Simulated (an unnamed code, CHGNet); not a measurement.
For anti-La2O3-type Mg₃Sb₂, the machine-learned potential CHGNet 0.3.0 (trained on PBE and PBE+U data) gives:

* **equilibrium lattice constant a**: 4.611 Å
* **lattice parameter c**: 7.338 Å

Question: What does r²SCAN+SOC (unnamed code, PAW) give for the same quantities?

Answer: 
- lattice constant a: 4.567 Å (shrinks by 1.0 %)
- lattice parameter c: 7.246 Å (decreases by 1.3 %)

For comparison: lattice constant a 4.562 Å (measured, 299 K, not corrected to a static lattice; as tabulated in arXiv:1807.00599); lattice parameter c 7.229 Å (measured, 299 K, not corrected to a static lattice; as tabulated in arXiv:1807.00599).

Changes are worked out from the printed values.

Unless a cell is named, each level is at its own relaxed cell (CHGNet 0.3.0 27.03, r²SCAN+SOC 26.18 Å³/atom).

The unnamed code's density-functional and Hartree–Fock values are scalar-relativistic unless marked +SOC, with PAW data made under PBE.
